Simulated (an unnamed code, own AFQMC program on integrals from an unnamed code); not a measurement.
# BC (doublet): AFQMC on the coupled-cluster ladder at distance B1–C2 = 1.328 Å, 6-31G

How near does AFQMC come to the top of the ladder for BC (doublet)?

Method: 6-31G, frozen cores; program: unnamed code, Gaussian basis, and an in-house AFQMC program on its integrals; all values are calculated.

Plan: Full CI; PBE (unrestricted); r2SCAN (unrestricted); PBE0 (unrestricted); B3LYP (unrestricted); wB97M-V (unrestricted); B2PLYP (unrestricted); CCSD(T) on UHF; Full CI in the symmetry of the determinant; Full CI; Full CI (quartet); CCSDT(Q) on UHF; CCSDTQ on UHF; Phaseless AFQMC, CISD trial on UHF; Phaseless AFQMC, single-determinant trial on UHF; CCSD(T) on ROHF; Full CI; CCSDT(Q) on ROHF; CCSDTQ on ROHF; Phaseless AFQMC, CISD trial on ROHF; Phaseless AFQMC, single-determinant trial on ROHF.

10 further runs of the same task are left out: 1 for a known fault of the program, 9 that didn't finish.

### Step 1. The geometry

The geometry derives from a PBE0/def2-TZVP stationary point (not a proven minimum). One bond is set to the value named and the two fragments are kept rigid.

2 atoms, charge 0, spin multiplicity 2.

Atoms are counted from 1 here; the program's logs count them from 0.

Bond lengths: B1–C2 1.328 Å.

### Step 2. Full CI

in.yaml

```yaml
crystal:
  periodic: [false, false, false]
  atoms:
    - {symbol: B, position_ang: [0.000000, 0.000000, 0.000000]}
    - {symbol: C, position_ang: [0.000000, 0.000000, 1.328000]}
basis:
  gaussian: {orbitals: 6-31G}
magnetization: {spin_polarized: false, initial_magnetization: 1}
correlation: {method: fci, electrons: outside_noble_gas}
```

Run with:

```console
$ dft run in.yaml --threads 1 --pin off --events-out ev --progress --plain --max-ram 24576MiB --backend cuda --devices 0, --max-vram 18GiB
```

Output (excerpt; [...] marks lines left out):

```text
Functional definition: HF
  name "HF"
  cite "Fock, Z. Phys. 61, 126 (1930) doi:10.1007/BF01340294"
  parent pbe
[...]
399 factors; integrals over basis functions are off by at most 1.3e-7 eV
[...]
mean field -1692.62568660 eV, -62.2028466796 hartree, gradient 2.0e-6 eV, S^2 0.750000; 17 other end points of the search recorded, 0 dependent functions left out
determinant -1692.62568660 eV, -62.2028466796 hartree, with singles and doubles -1695.92950876 eV, -62.3242599046 hartree
determinant -1691.95412414 eV, -62.1781672143 hartree, with singles and doubles -1697.30236866 eV, -62.3747115753 hartree
determinant -1690.45839181 eV, -62.1232000651 hartree, with singles and doubles -1695.25420772 eV, -62.2994430491 hartree
determinant -1691.95412414 eV, -62.1781672143 hartree, with singles and doubles -1697.35945076 eV, -62.3768093040 hartree
unrestricted determinant -1694.92325019 eV, -62.2872805842 hartree, S^2 2.0513
2 core orbitals not correlated: weight in the atoms' cores, before any rotation towards them, 1.000 or more for the frozen orbitals, at most 0.000 for the correlated occupied ones
reference -1692.62568660 eV, -62.2028466796 hartree; 4, 3 occupied and 12, 13 virtual orbitals, 399 factors
state -1697.81703940 eV, -62.3936253763 hartree
2 core orbitals not correlated: weight in the atoms' cores, before any rotation towards them, 1.000 or more for the frozen orbitals, at most 0.000 for the correlated occupied ones
state -1697.81786391 eV, -62.3936556764 hartree
Total energy: -1697.81786391 eV, -62.3936556764 hartree
```

Run time: 18 s. Hardware: 1 × NVIDIA H100 80GB HBM3 with 1 thread of AMD EPYC 7R13 (Zen 3), shared host; peak host memory 0.79 GiB.

From the report: 254,800 determinants, symmetry B1.

### Step 3. PBE (unrestricted)

in.yaml

```yaml
crystal:
  periodic: [false, false, false]
  atoms:
    - {symbol: B, position_ang: [0.000000, 0.000000, 0.000000]}
    - {symbol: C, position_ang: [0.000000, 0.000000, 1.328000]}
basis:
  gaussian: {orbitals: 6-31G}
magnetization: {spin_polarized: true, initial_magnetization: 1}
hamiltonian: {xc: {name: PBE}}
output: {orbitals: {seedname: orbitals}}
```

Run with:

```console
$ dft run in.yaml --threads 1 --pin off --events-out ev --progress --plain --max-ram 8192MiB --backend cpu
```

Output (excerpt; [...] marks lines left out):

```text
Functional definition: PBE
  name "PBE"
  cite "Perdew, Burke & Ernzerhof, Phys. Rev. Lett. 77, 3865 (1996) doi:10.1103/PhysRevLett.77.3865"
  parent pbe
[...]
253 factors; integrals over basis functions are off by at most 1.2e-4 eV
[...]
mean field -1701.50795866 eV, -62.5292641572 hartree, gradient 2.4e-6 eV, S^2 1.431816; 13 other end points of the search recorded, 0 dependent functions left out
reference -1701.50798029 eV, -62.5292649521 hartree; 6, 5 occupied and 12, 13 virtual orbitals, 253 factors
Total energy: -1701.50798029 eV, -62.5292649521 hartree
```

It took 1.5 s on 1 thread of AMD EPYC 7R13 (Zen 3), shared host; peak memory 0.72 GiB.

From the report: ⟨S²⟩ of the determinant 1.432 (pure doublet: 0.75). The determinant is far from a pure spin state, so its energy mixes those of several spin states (harmless only where they are near-degenerate, as at dissociation).

### Step 4. r2SCAN (unrestricted)

in.yaml, as its differences from that of step 3:

```diff
@@ -8,3 +8,2 @@
 magnetization: {spin_polarized: true, initial_magnetization: 1}
-hamiltonian: {xc: {name: PBE}}
-output: {orbitals: {seedname: orbitals}}
+hamiltonian: {xc: {name: r2SCAN}}
```

Same command.

Output (excerpt; [...] marks lines left out):

```text
Functional definition: r2SCAN
  name "r2SCAN"
  cite "Furness, Kaplan, Ning, Perdew & Sun, J. Phys. Chem. Lett. 11, 8208 (2020) doi:10.1021/acs.jpclett.0c02405"
  cite "Furness, Kaplan, Ning, Perdew & Sun, J. Phys. Chem. Lett. 11, 9248 (2020) doi:10.1021/acs.jpclett.0c03077"
  parent r2scan
[...]
253 factors; integrals over basis functions are off by at most 1.2e-4 eV
[...]
mean field -1703.09496456 eV, -62.5875855485 hartree, gradient 2.7e-5 eV, S^2 1.644155; 7 other end points of the search recorded, 0 dependent functions left out
reference -1703.09497001 eV, -62.5875857487 hartree; 6, 5 occupied and 12, 13 virtual orbitals, 253 factors
Total energy: -1703.09497001 eV, -62.5875857487 hartree
```

Wall time 1.4 s (1 thread of AMD EPYC 7R13 (Zen 3), shared host); peak memory 0.72 GiB.

From the report: ⟨S²⟩ of the determinant 1.644 (pure doublet: 0.75). The determinant is far from a pure spin state, so its energy mixes those of several spin states (harmless only where they are near-degenerate, as at dissociation).

### Step 5. PBE0 (unrestricted)

in.yaml, as its differences from that of step 4:

```diff
@@ -8,2 +8,3 @@
 magnetization: {spin_polarized: true, initial_magnetization: 1}
-hamiltonian: {xc: {name: r2SCAN}}
+hamiltonian: {xc: {name: PBE0}}
+output: {orbitals: {seedname: orbitals}}
```

The command is unchanged.

Output (excerpt; [...] marks lines left out):

```text
Functional definition: PBE0
  name "PBE0"
  cite "Adamo & Barone, J. Chem. Phys. 110, 6158 (1999) doi:10.1063/1.478522"
  cite "Perdew, Burke & Ernzerhof, Phys. Rev. Lett. 77, 3865 (1996) doi:10.1103/PhysRevLett.77.3865"
  parent pbe
[...]
253 factors; integrals over basis functions are off by at most 1.2e-4 eV
[...]
mean field -1701.68004937 eV, -62.5355883744 hartree, gradient 1.5e-5 eV, S^2 1.617931; 4 other end points of the search recorded, 0 dependent functions left out
reference -1701.68006599 eV, -62.5355889850 hartree; 6, 5 occupied and 12, 13 virtual orbitals, 253 factors
Total energy: -1701.68006599 eV, -62.5355889850 hartree
```

Wall time 0.91 s (1 thread of AMD EPYC 7R13 (Zen 3), shared host); peak memory 0.72 GiB.

From the report: ⟨S²⟩ of the determinant 1.618 (pure doublet: 0.75). The determinant is far from a pure spin state, so its energy mixes those of several spin states (harmless only where they are near-degenerate, as at dissociation).

### Step 6. B3LYP (unrestricted)

in.yaml, as its differences from that of step 5:

```diff
@@ -8,3 +8,2 @@
 magnetization: {spin_polarized: true, initial_magnetization: 1}
-hamiltonian: {xc: {name: PBE0}}
-output: {orbitals: {seedname: orbitals}}
+hamiltonian: {xc: {name: B3LYP}}
```

Same command.

Output (excerpt; [...] marks lines left out):

```text
Functional definition: B3LYP
  name "B3LYP"
  cite "Stephens, Devlin, Chabalowski & Frisch, J. Phys. Chem. 98, 11623 (1994) doi:10.1021/j100096a001"
  cite "Becke, Phys. Rev. A 38, 3098 (1988) doi:10.1103/PhysRevA.38.3098"
  cite "Lee, Yang & Parr, Phys. Rev. B 37, 785 (1988) doi:10.1103/PhysRevB.37.785"
  cite "Vosko, Wilk & Nusair, Can. J. Phys. 58, 1200 (1980) doi:10.1139/p80-159"
[...]
253 factors; integrals over basis functions are off by at most 1.2e-4 eV
[...]
mean field -1704.05800722 eV, -62.6229767132 hartree, gradient 1.7e-5 eV, S^2 1.530787; 5 other end points of the search recorded, 0 dependent functions left out
reference -1704.05817004 eV, -62.6229826970 hartree; 6, 5 occupied and 12, 13 virtual orbitals, 253 factors
Total energy: -1704.05817004 eV, -62.6229826970 hartree
```

Wall time 0.73 s (1 thread of AMD EPYC 7R13 (Zen 3), shared host); peak memory 0.72 GiB.

From the report: ⟨S²⟩ of the determinant 1.531 (pure doublet: 0.75). The determinant is far from a pure spin state, so its energy mixes those of several spin states (harmless only where they are near-degenerate, as at dissociation).

### Step 7. wB97M-V (unrestricted)

in.yaml, as its differences from that of step 6:

```diff
@@ -8,2 +8,3 @@
 magnetization: {spin_polarized: true, initial_magnetization: 1}
-hamiltonian: {xc: {name: B3LYP}}
+hamiltonian: {xc: {name: wB97M-V}}
+output: {orbitals: {seedname: orbitals}}
```

Same command.

Output (excerpt; [...] marks lines left out):

```text
Functional definition: wB97M-V
  name "wB97M-V"
  cite "Mardirossian & Head-Gordon, J. Chem. Phys. 144, 214110 (2016) doi:10.1063/1.4952647"
  cite "Becke, J. Chem. Phys. 107, 8554 (1997) doi:10.1063/1.475007"
  cite "Vydrov & Van Voorhis, J. Chem. Phys. 133, 244103 (2010) doi:10.1063/1.3521275"
  # Of w^i u^j: cxij and so on, Table III.
[...]
  gx(w, u) = 1 - cx + cx01*u + cx10*w
[...]
253 factors; integrals over basis functions are off by at most 1.2e-4 eV
78 factors; integrals over basis functions are off by at most 8.9e-6 eV
[...]
mean field -1703.08755270 eV, -62.5873131677 hartree, gradient 2.5e-5 eV, S^2 1.567164; 3 other end points of the search recorded, 0 dependent functions left out
reference -1703.08757345 eV, -62.5873139300 hartree; 6, 5 occupied and 12, 13 virtual orbitals, 253 factors
Total energy: -1703.08757345 eV, -62.5873139300 hartree
```

Run time: 1.5 s. Hardware: 1 thread of AMD EPYC 7R13 (Zen 3), shared host; peak memory 0.72 GiB.

From the report: ⟨S²⟩ of the determinant 1.567 (pure doublet: 0.75). The determinant is far from a pure spin state, so its energy mixes those of several spin states (harmless only where they are near-degenerate, as at dissociation).

### Step 8. B2PLYP (unrestricted)

in.yaml, as its differences from that of step 7:

```diff
@@ -8,3 +8,3 @@
 magnetization: {spin_polarized: true, initial_magnetization: 1}
-hamiltonian: {xc: {name: wB97M-V}}
-output: {orbitals: {seedname: orbitals}}
+hamiltonian: {xc: {name: B2PLYP}}
+correlation: {electrons: outside_noble_gas}
```

Same command.

Output (excerpt; [...] marks lines left out):

```text
Functional definition: B2PLYP
  name "B2PLYP"
  cite "Grimme, J. Chem. Phys. 124, 034108 (2006) doi:10.1063/1.2148954"
  cite "Becke, Phys. Rev. A 38, 3098 (1988) doi:10.1103/PhysRevA.38.3098"
  cite "Lee, Yang & Parr, Phys. Rev. B 37, 785 (1988) doi:10.1103/PhysRevB.37.785"
[...]
253 factors; integrals over basis functions are off by at most 1.2e-4 eV
[...]
mean field -1700.82768972 eV, -62.5042647347 hartree, gradient 1.2e-6 eV, S^2 1.737539; 4 other end points of the search recorded, 0 dependent functions left out
2 core orbitals not correlated: weight in the atoms' cores, before any rotation towards them, 1.000 or more for the frozen orbitals, at most 0.000 for the correlated occupied ones
reference -1700.82779405 eV, -62.5042685689 hartree; 4, 3 occupied and 12, 13 virtual orbitals, 253 factors
second order -3.00417424 eV of doubles, -0.00000000 eV of singles
Total energy: -1701.63892109 eV, -62.5340769379 hartree
```

Run time: 0.76 s. Hardware: 1 thread of AMD EPYC 7R13 (Zen 3), shared host; peak memory 0.72 GiB.

From the report: ⟨S²⟩ of the determinant 1.738 (pure doublet: 0.75). The determinant is far from a pure spin state, so its energy mixes those of several spin states (harmless only where they are near-degenerate, as at dissociation).

### Step 9. CCSD(T) on UHF

in.yaml, as its differences from that of step 8:

```diff
@@ -8,3 +8,2 @@
 magnetization: {spin_polarized: true, initial_magnetization: 1}
-hamiltonian: {xc: {name: B2PLYP}}
-correlation: {electrons: outside_noble_gas}
+correlation: {method: ccsd_t, electrons: outside_noble_gas, hamiltonian_folder: ham}
```

Run with:

```console
$ dft run in.yaml --threads 1 --pin off --events-out ev --progress --plain --max-ram 24576MiB --backend cuda --devices 0, --max-vram 18GiB
```

Output (excerpt; [...] marks lines left out):

```text
Functional definition: HF
  name "HF"
  cite "Fock, Z. Phys. 61, 126 (1930) doi:10.1007/BF01340294"
  parent pbe
[...]
253 factors; integrals over basis functions are off by at most 1.2e-4 eV
[...]
mean field -1694.92320816 eV, -62.2872790397 hartree, gradient 2.9e-6 eV, S^2 2.051340; 14 other end points of the search recorded, 0 dependent functions left out
determinant -1694.92320816 eV, -62.2872790397 hartree, with singles and doubles -1697.47339997 eV, -62.3809968603 hartree
[...]
second order -1.71193940 eV of doubles, -0.00000000 eV of singles
cycle   1  -2.60770649 eV  change   -3.2e-7 eV  update   2.8e-6
[...]
cycle   4  -2.60771655 eV  change   -3.6e-6 eV  update   8.2e-7
perturbative correction -0.10665463 eV, -0.0039194855 hartree
WARN: the results are in doubt because among natural orbitals full CI differs from the method by -0.138 eV
Total energy: -1697.63757935 eV, -62.3870303410 hartree
In doubt: among natural orbitals full CI differs from the method by -0.138 eV
```

Wall time 12 s (1 × NVIDIA H100 80GB HBM3 with 1 thread of AMD EPYC 7R13 (Zen 3), shared host); peak host memory 0.8 GiB.

From the report: ⟨S²⟩ of the determinant 2.051 (pure doublet: 0.75); correlation -2.7144 eV; T1 0.079; largest double amplitude 0.16. The determinant is far from a pure spin state, so its energy mixes those of several spin states (harmless only where they are near-degenerate, as at dissociation). The program marks this result as in doubt; its last lines say why.

This run also writes the integrals to the folder ham.

### Step 10. Full CI in the symmetry of the determinant

in.yaml

```yaml
crystal:
  periodic: [false, false, false]
  atoms:
    - {symbol: B, position_ang: [0.000000, 0.000000, 0.000000]}
    - {symbol: C, position_ang: [0.000000, 0.000000, 1.328000]}
basis:
  gaussian: {orbitals: 6-31G, occupation: {up: {"A1": 4, "B1": 1, "B2": 1}, down: {"A1": 4, "B1": 1}}}
magnetization: {spin_polarized: false, initial_magnetization: 1}
correlation: {method: fci, electrons: outside_noble_gas}
```

Launched as before.

Output (excerpt; [...] marks lines left out):

```text
Functional definition: HF
  name "HF"
  cite "Fock, Z. Phys. 61, 126 (1930) doi:10.1007/BF01340294"
  parent pbe
[...]
399 factors; integrals over basis functions are off by at most 1.3e-7 eV
[...]
mean field -1691.95412414 eV, -62.1781672143 hartree, gradient 1.9e-6 eV, S^2 0.750000; 0 other end points of the search recorded, 0 dependent functions left out
[...]
unrestricted determinant -1694.92325019 eV, -62.2872805842 hartree, S^2 2.0513
2 core orbitals not correlated: weight in the atoms' cores, before any rotation towards them, 1.000 or more for the frozen orbitals, at most 0.000 for the correlated occupied ones
reference -1691.95412414 eV, -62.1781672143 hartree; 4, 3 occupied and 12, 13 virtual orbitals, 399 factors
state -1697.81786391 eV, -62.3936556765 hartree
Total energy: -1697.81786391 eV, -62.3936556765 hartree
```

Run time: 9.5 s. Hardware: 1 × NVIDIA H100 80GB HBM3 with 1 thread of AMD EPYC 7R13 (Zen 3), shared host; peak host memory 0.77 GiB.

From the report: 254,800 determinants, symmetry B2.

### Step 11. Full CI

in.yaml

```yaml
hamiltonian:
  integrals:
    folder: ../ham
correlation: {method: fci}
```

Launched as before.

Output:

```text
Functional definition: HF
  name "HF"
  cite "Fock, Z. Phys. 61, 126 (1930) doi:10.1007/BF01340294"
  parent pbe
  exchange = exact_x
  correlation = 0
reference -1694.92320816 eV, -62.2872790397 hartree; 4, 3 occupied and 12, 13 virtual orbitals, 253 factors
state -1697.81725825 eV, -62.3936334189 hartree
Total energy: -1697.81725825 eV, -62.3936334189 hartree
```

Wall time 21 s (1 × NVIDIA H100 80GB HBM3 with 1 thread of AMD EPYC 7R13 (Zen 3), shared host); peak host memory 0.73 GiB.

From the report: 254,800 determinants.

### Step 12. Full CI (quartet)

in.yaml

```yaml
crystal:
  periodic: [false, false, false]
  atoms:
    - {symbol: B, position_ang: [0.000000, 0.000000, 0.000000]}
    - {symbol: C, position_ang: [0.000000, 0.000000, 1.328000]}
basis:
  gaussian: {orbitals: 6-31G}
magnetization: {spin_polarized: false, initial_magnetization: 3}
correlation: {method: fci, electrons: outside_noble_gas}
```

Same command.

Output (excerpt; [...] marks lines left out):

```text
Functional definition: HF
  name "HF"
  cite "Fock, Z. Phys. 61, 126 (1930) doi:10.1007/BF01340294"
  parent pbe
[...]
399 factors; integrals over basis functions are off by at most 1.3e-7 eV
[...]
mean field -1694.72253716 eV, -62.2799045166 hartree, gradient 2.3e-6 eV, S^2 3.750000; 9 other end points of the search recorded, 0 dependent functions left out
[...]
determinant -1694.08681103 eV, -62.2565420120 hartree, with singles and doubles -1697.42625037 eV, -62.3792641442 hartree
2 core orbitals not correlated: weight in the atoms' cores, before any rotation towards them, 1.000 or more for the frozen orbitals, at most 0.000 for the correlated occupied ones
reference -1694.72253716 eV, -62.2799045166 hartree; 5, 2 occupied and 11, 14 virtual orbitals, 399 factors
state -1697.61312567 eV, -62.3861316850 hartree
Total energy: -1697.61312567 eV, -62.3861316850 hartree
```

It took 17 s on 1 × NVIDIA H100 80GB HBM3 with 1 thread of AMD EPYC 7R13 (Zen 3), shared host; peak host memory 0.81 GiB.

From the report: 132,480 determinants, symmetry A2.

### Step 13. CCSDT(Q) on UHF

in.yaml

```yaml
crystal:
  periodic: [false, false, false]
  atoms:
    - {symbol: B, position_ang: [0.000000, 0.000000, 0.000000]}
    - {symbol: C, position_ang: [0.000000, 0.000000, 1.328000]}
basis:
  gaussian: {orbitals: 6-31G}
magnetization: {spin_polarized: true, initial_magnetization: 1}
correlation: {method: ccsdt_q, electrons: outside_noble_gas}
```

Same command.

Output (excerpt; [...] marks lines left out):

```text
Functional definition: HF
  name "HF"
  cite "Fock, Z. Phys. 61, 126 (1930) doi:10.1007/BF01340294"
  parent pbe
[...]
399 factors; integrals over basis functions are off by at most 1.3e-7 eV
[...]
mean field -1694.92325019 eV, -62.2872805842 hartree, gradient 2.9e-6 eV, S^2 2.051336; 14 other end points of the search recorded, 0 dependent functions left out
[...]
reference -1694.92325019 eV, -62.2872805842 hartree; 4, 3 occupied and 12, 13 virtual orbitals, 399 factors
second order -1.71195174 eV of doubles, -0.00000000 eV of singles
cycle   1  -2.01213284 eV  change   -3.0e-1 eV  update   7.5e-2
[...]
cycle   9  -2.81951876 eV  change   -5.1e-7 eV  update   1.5e-7
perturbative correction -0.03559289 eV, -0.0013080147 hartree
Total energy: -1697.77836184 eV, -62.3922040020 hartree
```

Wall time 23 s (1 × NVIDIA H100 80GB HBM3 with 1 thread of AMD EPYC 7R13 (Zen 3), shared host); peak host memory 0.8 GiB.

From the report: ⟨S²⟩ of the determinant 2.051 (pure doublet: 0.75); correlation -2.8551 eV; T1 0.100; largest double amplitude 0.34. The determinant is far from a pure spin state, so its energy mixes those of several spin states (harmless only where they are near-degenerate, as at dissociation).

### Step 14. CCSDTQ on UHF

in.yaml, as its differences from that of step 13:

```diff
@@ -8,2 +8,2 @@
 magnetization: {spin_polarized: true, initial_magnetization: 1}
-correlation: {method: ccsdt_q, electrons: outside_noble_gas}
+correlation: {method: ccsdtq, electrons: outside_noble_gas}
```

The command is unchanged.

Output (excerpt; [...] marks lines left out):

```text
Functional definition: HF
  name "HF"
  cite "Fock, Z. Phys. 61, 126 (1930) doi:10.1007/BF01340294"
  parent pbe
[...]
399 factors; integrals over basis functions are off by at most 1.3e-7 eV
[...]
mean field -1694.92325019 eV, -62.2872805842 hartree, gradient 2.9e-6 eV, S^2 2.051336; 14 other end points of the search recorded, 0 dependent functions left out
[...]
2 core orbitals not correlated: weight in the atoms' cores, before any rotation towards them, 1.000 or more for the frozen orbitals, at most 0.000 for the correlated occupied ones
reference -1694.92325019 eV, -62.2872805842 hartree; 4, 3 occupied and 12, 13 virtual orbitals, 399 factors
second order -1.71195174 eV of doubles, -0.00000000 eV of singles
cycle   1  -2.01213366 eV  change   -3.0e-1 eV  update   7.5e-2
[...]
cycle  23  -2.88612514 eV  change   -1.4e-7 eV  update   1.9e-7
Total energy: -1697.80937533 eV, -62.3933437268 hartree
```

Wall time 50 s (1 × NVIDIA H100 80GB HBM3 with 1 thread of AMD EPYC 7R13 (Zen 3), shared host); peak host memory 0.83 GiB.

From the report: ⟨S²⟩ of the determinant 2.051 (pure doublet: 0.75); correlation -2.8861 eV; T1 0.119; largest double amplitude 0.49. The determinant is far from a pure spin state, so its energy mixes those of several spin states (harmless only where they are near-degenerate, as at dissociation).

(Continued in part 2 of 2.)
